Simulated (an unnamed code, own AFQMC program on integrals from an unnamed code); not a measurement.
# C2 (singlet): quantum Monte Carlo beside coupled cluster, cc-pVQZ

How near does AFQMC come to the top of the ladder for C2 (singlet)?

Program: unnamed code, Gaussian basis, and an in-house AFQMC program on its integrals; all values are calculated. Level of theory: cc-pVQZ, frozen cores. These are calculated values, not measurements.

Plan: CCSD(T) on RHF; PBE (unrestricted); CCSDT(Q) on RHF; r2SCAN (unrestricted); PBE0 (unrestricted); B3LYP (unrestricted); wB97M-V (unrestricted); B2PLYP (unrestricted); Phaseless AFQMC, CISD trial on RHF; UHF; CCSDT(Q) on UHF; Phaseless AFQMC, CISD trial on UHF.

5 further runs of the same task are left out: 2 for a known fault of the program, 3 that didn't finish.

## (1) What is computed

The geometry is a PBE0/def2-TZVP stationary point (not a proven minimum) of the parent state, kept for this charge and spin.

2 atoms, charge 0, spin multiplicity 1.

Atoms are counted from 1 here; the program's logs count them from 0.

Bond lengths: C1–C2 1.301 Å.

## (2) CCSD(T) on RHF

in.yaml

```yaml
crystal:
  periodic: [false, false, false]
  atoms:
    - {symbol: C, position_ang: [0.000000, 0.000000, 0.000000]}
    - {symbol: C, position_ang: [0.000000, 0.000000, 1.301443]}
basis:
  gaussian: {orbitals: cc-pVQZ}
magnetization: {spin_polarized: false}
correlation: {method: ccsd_t, electrons: outside_noble_gas, hamiltonian_folder: ham}
```

Command:

```bash
$ dft run in.yaml --threads 1 --pin off --events-out ev --progress --plain --max-ram 15360MiB --backend cuda --devices 0, --max-vram 18GiB
```

What it wrote (excerpt; [...] marks lines left out):

```text
Functional definition: HF
  name "HF"
  cite "Fock, Z. Phys. 61, 126 (1930) doi:10.1007/BF01340294"
  parent pbe
[...]
662 factors; integrals over basis functions are off by at most 9.0e-4 eV
[...]
mean field -2053.23382636 eV, -75.4549513869 hartree, gradient 2.2e-6 eV, S^2 0.000000; 10 other end points of the search recorded, 0 dependent functions left out; unrestricted orbitals would lower it
determinant -2053.23382636 eV, -75.4549513869 hartree, with singles and doubles -2060.68556162 eV, -75.7287976068 hartree
determinant -2051.75834810 eV, -75.4007285607 hartree, with singles and doubles -2061.85089577 eV, -75.7716228467 hartree
determinant -2053.23382636 eV, -75.4549513869 hartree, with singles and doubles -2060.47622040 eV, -75.7211044586 hartree
determinant -2051.75834810 eV, -75.4007285607 hartree, with singles and doubles -2061.57269971 eV, -75.7613993301 hartree
unrestricted determinant -2054.83882798 eV, -75.5139341085 hartree, S^2 1.2255
2 core orbitals not correlated: weight in the atoms' cores, before any rotation towards them, 1.000 or more for the frozen orbitals, at most 0.000 for the correlated occupied ones
reference -2051.75834810 eV, -75.4007285607 hartree; 4, 4 occupied and 104, 104 virtual orbitals, 662 factors
second order -10.17686756 eV of doubles, -0.00000000 eV of singles
cycle   1  -9.80627316 eV  change    8.1e-3 eV  update   9.6e-4
[...]
cycle   9  -9.80826441 eV  change    5.1e-6 eV  update   8.7e-7
perturbative correction -0.97390692 eV, -0.0357904191 hartree
WARN: the results are in doubt because among natural orbitals full CI differs from the method by -0.092 eV
Total energy: -2062.54051942 eV, -75.7969660485 hartree
In doubt: among natural orbitals full CI differs from the method by -0.092 eV
```

Wall time 4.5 s (1 × H100 (card shared with other runs) with 1 thread, shared host); peak host memory 1.9 GiB.

From the report: correlation -10.7822 eV; T1 0.041; largest double amplitude 0.26. The program marks this result as in doubt; its last lines say why.

This run also writes the integrals to the folder ham.

## (3) PBE (unrestricted)

in.yaml

```yaml
crystal:
  periodic: [false, false, false]
  atoms:
    - {symbol: C, position_ang: [0.000000, 0.000000, 0.000000]}
    - {symbol: C, position_ang: [0.000000, 0.000000, 1.301443]}
basis:
  gaussian: {orbitals: cc-pVQZ}
magnetization: {spin_polarized: true, initial_magnetization: 0}
hamiltonian: {xc: {name: PBE}}
output: {orbitals: {seedname: orbitals}}
```

Command:

```bash
$ dft run in.yaml --threads 1 --pin off --events-out ev --progress --plain --max-ram 5120MiB --backend cpu
```

What it wrote (excerpt; [...] marks lines left out):

```text
Functional definition: PBE
  name "PBE"
  cite "Perdew, Burke & Ernzerhof, Phys. Rev. Lett. 77, 3865 (1996) doi:10.1103/PhysRevLett.77.3865"
  parent pbe
[...]
344 factors; their error is unknown
[...]
mean field -2063.83075989 eV, -75.8443815112 hartree, gradient 2.3e-6 eV, S^2 0.938641; 21 other end points of the search recorded, 0 dependent functions left out
reference -2063.83078337 eV, -75.8443823741 hartree; 6, 6 occupied and 104, 104 virtual orbitals, 344 factors
Total energy: -2063.83078337 eV, -75.8443823741 hartree
```

Wall time 7 s (1 thread, shared host); peak memory 1.9 GiB.

From the report: ⟨S²⟩ of the determinant 0.939 (pure singlet: 0.00). The determinant is far from a pure spin state, so its energy mixes those of several spin states (harmless only where they are near-degenerate, as at dissociation).

## (4) CCSDT(Q) on RHF

in.yaml

```yaml
crystal:
  periodic: [false, false, false]
  atoms:
    - {symbol: C, position_ang: [0.000000, 0.000000, 0.000000]}
    - {symbol: C, position_ang: [0.000000, 0.000000, 1.301443]}
basis:
  gaussian: {orbitals: cc-pVQZ}
magnetization: {spin_polarized: false}
correlation: {method: ccsdt_q, electrons: outside_noble_gas}
```

Command:

```bash
$ dft run in.yaml --threads 1 --pin off --events-out ev --progress --plain --max-ram 15360MiB --backend cuda --devices 0, --max-vram 18GiB
```

What it wrote (excerpt; [...] marks lines left out):

```text
Functional definition: HF
  name "HF"
  cite "Fock, Z. Phys. 61, 126 (1930) doi:10.1007/BF01340294"
  parent pbe
[...]
1330 factors; integrals over basis functions are off by at most 1.3e-7 eV
[...]
mean field -2053.23382652 eV, -75.4549513927 hartree, gradient 1.9e-6 eV, S^2 0.000000; 9 other end points of the search recorded, 0 dependent functions left out; unrestricted orbitals would lower it
[...]
determinant -2053.23382652 eV, -75.4549513927 hartree, with singles and doubles -2060.68557003 eV, -75.7287979159 hartree
determinant -2051.75834775 eV, -75.4007285481 hartree, with singles and doubles -2061.85089954 eV, -75.7716229855 hartree
determinant -2053.23382652 eV, -75.4549513927 hartree, with singles and doubles -2060.47621566 eV, -75.7211042844 hartree
determinant -2051.75834775 eV, -75.4007285481 hartree, with singles and doubles -2061.57269402 eV, -75.7613991209 hartree
unrestricted determinant -2054.83882784 eV, -75.5139341034 hartree, S^2 1.2255
2 core orbitals not correlated: weight in the atoms' cores, before any rotation towards them, 1.000 or more for the frozen orbitals, at most 0.000 for the correlated occupied ones
reference -2051.75834775 eV, -75.4007285481 hartree; 4, 4 occupied and 104, 104 virtual orbitals, 1330 factors
second order -10.17687364 eV of doubles, -0.00000000 eV of singles
cycle   1  -8.48019356 eV  change     1.7e0 eV  update   2.2e-1
[...]
cycle  19  -10.71499239 eV  change   -6.6e-8 eV  update   1.8e-7
perturbative correction -0.15970717 eV, -0.0058691304 hartree
Total energy: -2062.63304731 eV, -75.8003663859 hartree
```

Run time: 10 s. Hardware: 1 × H100 (card shared with other runs) with 1 thread, shared host; peak host memory 1.9 GiB.

From the report: correlation -10.8747 eV; T1 0.040; largest double amplitude 0.33.

## (5) r2SCAN (unrestricted)

Edit in.yaml of step 4 so:

```diff
@@ -7,3 +7,3 @@
   gaussian: {orbitals: cc-pVQZ}
-magnetization: {spin_polarized: false}
-correlation: {method: ccsdt_q, electrons: outside_noble_gas}
+magnetization: {spin_polarized: true, initial_magnetization: 0}
+hamiltonian: {xc: {name: r2SCAN}}
```

Command:

```bash
$ dft run in.yaml --threads 1 --pin off --events-out ev --progress --plain --max-ram 5120MiB --backend cpu
```

What it wrote (excerpt; [...] marks lines left out):

```text
Functional definition: r2SCAN
  name "r2SCAN"
  cite "Furness, Kaplan, Ning, Perdew & Sun, J. Phys. Chem. Lett. 11, 8208 (2020) doi:10.1021/acs.jpclett.0c02405"
  cite "Furness, Kaplan, Ning, Perdew & Sun, J. Phys. Chem. Lett. 11, 9248 (2020) doi:10.1021/acs.jpclett.0c03077"
  parent r2scan
[...]
344 factors; their error is unknown
[...]
mean field -2065.29221553 eV, -75.8980890155 hartree, gradient 3.0e-6 eV, S^2 1.058497; 16 other end points of the search recorded, 0 dependent functions left out
reference -2065.29222431 eV, -75.8980893382 hartree; 6, 6 occupied and 104, 104 virtual orbitals, 344 factors
Total energy: -2065.29222431 eV, -75.8980893382 hartree
```

It took 15 s on 1 thread, shared host; peak memory 1.9 GiB.

From the report: ⟨S²⟩ of the determinant 1.058 (pure singlet: 0.00). The determinant is far from a pure spin state, so its energy mixes those of several spin states (harmless only where they are near-degenerate, as at dissociation).

## (6) PBE0 (unrestricted)

Edit in.yaml of step 5 so:

```diff
@@ -8,2 +8,3 @@
 magnetization: {spin_polarized: true, initial_magnetization: 0}
-hamiltonian: {xc: {name: r2SCAN}}
+hamiltonian: {xc: {name: PBE0}}
+output: {orbitals: {seedname: orbitals}}
```

The command is unchanged.

What it wrote (excerpt; [...] marks lines left out):

```text
Functional definition: PBE0
  name "PBE0"
  cite "Adamo & Barone, J. Chem. Phys. 110, 6158 (1999) doi:10.1063/1.478522"
  cite "Perdew, Burke & Ernzerhof, Phys. Rev. Lett. 77, 3865 (1996) doi:10.1103/PhysRevLett.77.3865"
  parent pbe
[...]
366 factors; their error is unknown
[...]
mean field -2063.71801673 eV, -75.8402382766 hartree, gradient 5.7e-6 eV, S^2 1.057222; 8 other end points of the search recorded, 0 dependent functions left out
reference -2063.71803483 eV, -75.8402389418 hartree; 6, 6 occupied and 104, 104 virtual orbitals, 366 factors
Total energy: -2063.71803483 eV, -75.8402389418 hartree
```

It took 3.6 s on 1 thread, shared host; peak memory 1.9 GiB.

From the report: ⟨S²⟩ of the determinant 1.057 (pure singlet: 0.00). The determinant is far from a pure spin state, so its energy mixes those of several spin states (harmless only where they are near-degenerate, as at dissociation).

## (7) B3LYP (unrestricted)

Edit in.yaml of step 6 so:

```diff
@@ -8,3 +8,2 @@
 magnetization: {spin_polarized: true, initial_magnetization: 0}
-hamiltonian: {xc: {name: PBE0}}
-output: {orbitals: {seedname: orbitals}}
+hamiltonian: {xc: {name: B3LYP}}
```

Launched as before.

What it wrote (excerpt; [...] marks lines left out):

```text
Functional definition: B3LYP
  name "B3LYP"
  cite "Stephens, Devlin, Chabalowski & Frisch, J. Phys. Chem. 98, 11623 (1994) doi:10.1021/j100096a001"
  cite "Becke, Phys. Rev. A 38, 3098 (1988) doi:10.1103/PhysRevA.38.3098"
  cite "Lee, Yang & Parr, Phys. Rev. B 37, 785 (1988) doi:10.1103/PhysRevB.37.785"
  cite "Vosko, Wilk & Nusair, Can. J. Phys. 58, 1200 (1980) doi:10.1139/p80-159"
[...]
344 factors; their error is unknown
[...]
mean field -2066.52822095 eV, -75.9435113768 hartree, gradient 5.5e-6 eV, S^2 1.037015; 11 other end points of the search recorded, 0 dependent functions left out
reference -2066.52837766 eV, -75.9435171357 hartree; 6, 6 occupied and 104, 104 virtual orbitals, 344 factors
Total energy: -2066.52837766 eV, -75.9435171357 hartree
```

Run time: 5.5 s. Hardware: 1 thread, shared host; peak memory 1.9 GiB.

From the report: ⟨S²⟩ of the determinant 1.037 (pure singlet: 0.00). The determinant is far from a pure spin state, so its energy mixes those of several spin states (harmless only where they are near-degenerate, as at dissociation).

## (8) wB97M-V (unrestricted)

Edit in.yaml of step 7 so:

```diff
@@ -8,2 +8,3 @@
 magnetization: {spin_polarized: true, initial_magnetization: 0}
-hamiltonian: {xc: {name: B3LYP}}
+hamiltonian: {xc: {name: wB97M-V}}
+output: {orbitals: {seedname: orbitals}}
```

The command is unchanged.

What it wrote (excerpt; [...] marks lines left out):

```text
Functional definition: wB97M-V
  name "wB97M-V"
  cite "Mardirossian & Head-Gordon, J. Chem. Phys. 144, 214110 (2016) doi:10.1063/1.4952647"
  cite "Becke, J. Chem. Phys. 107, 8554 (1997) doi:10.1063/1.475007"
  cite "Vydrov & Van Voorhis, J. Chem. Phys. 133, 244103 (2010) doi:10.1063/1.3521275"
  # Of w^i u^j: cxij and so on, Table III.
[...]
  gx(w, u) = 1 - cx + cx01*u + cx10*w
  gss(w, u) = css00 + css04*u^4 + css10*w + css20*w^2 + css43*w^4*u^3
  gos(w, u) = cos00 + cos10*w + (cos20 + cos21*u)*w^2 + (cos60 + cos61*u)*w^6
[...]
      + integral(e_c_pw_mod_opposite_spin*gos(b97_w_opposite, b97_u_opposite)) + vv10(b, c)
344 factors; their error is unknown
78 factors; integrals over basis functions are off by at most 8.4e-5 eV
[...]
mean field -2065.51385244 eV, -75.9062340217 hartree, gradient 1.9e-6 eV, S^2 1.035222; 9 other end points of the search recorded, 0 dependent functions left out
reference -2065.51388186 eV, -75.9062351026 hartree; 6, 6 occupied and 104, 104 virtual orbitals, 344 factors
Total energy: -2065.51388186 eV, -75.9062351026 hartree
```

Wall time 19 s (1 thread, shared host); peak memory 1.9 GiB.

From the report: ⟨S²⟩ of the determinant 1.035 (pure singlet: 0.00). The determinant is far from a pure spin state, so its energy mixes those of several spin states (harmless only where they are near-degenerate, as at dissociation).

## (9) B2PLYP (unrestricted)

Edit in.yaml of step 8 so:

```diff
@@ -8,3 +8,3 @@
 magnetization: {spin_polarized: true, initial_magnetization: 0}
-hamiltonian: {xc: {name: wB97M-V}}
-output: {orbitals: {seedname: orbitals}}
+hamiltonian: {xc: {name: B2PLYP}}
+correlation: {electrons: outside_noble_gas}
```

The command is unchanged.

What it wrote (excerpt; [...] marks lines left out):

```text
Functional definition: B2PLYP
  name "B2PLYP"
  cite "Grimme, J. Chem. Phys. 124, 034108 (2006) doi:10.1063/1.2148954"
  cite "Becke, Phys. Rev. A 38, 3098 (1988) doi:10.1103/PhysRevA.38.3098"
  cite "Lee, Yang & Parr, Phys. Rev. B 37, 785 (1988) doi:10.1103/PhysRevB.37.785"
[...]
662 factors; integrals over basis functions are off by at most 9.0e-4 eV
[...]
mean field -2062.50210420 eV, -75.7955543152 hartree, gradient 1.6e-6 eV, S^2 1.128465; 10 other end points of the search recorded, 0 dependent functions left out
2 core orbitals not correlated: weight in the atoms' cores, before any rotation towards them, 1.000 or more for the frozen orbitals, at most 0.000 for the correlated occupied ones
reference -2062.50220474 eV, -75.7955580099 hartree; 4, 4 occupied and 104, 104 virtual orbitals, 662 factors
second order -8.13666393 eV of doubles, -0.00000000 eV of singles
Total energy: -2064.69910400 eV, -75.8762925686 hartree
```

Run time: 7.5 s. Hardware: 1 thread, shared host; peak memory 1.9 GiB.

From the report: ⟨S²⟩ of the determinant 1.128 (pure singlet: 0.00). The determinant is far from a pure spin state, so its energy mixes those of several spin states (harmless only where they are near-degenerate, as at dissociation).

(Continued in part 2 of 2.)

Hardware used for the timed runs behind this: one thread (processor not recorded), plus one NVIDIA H100 GPU for 3 of the runs. Some GPUs were shared, and the unnamed code was a development build.
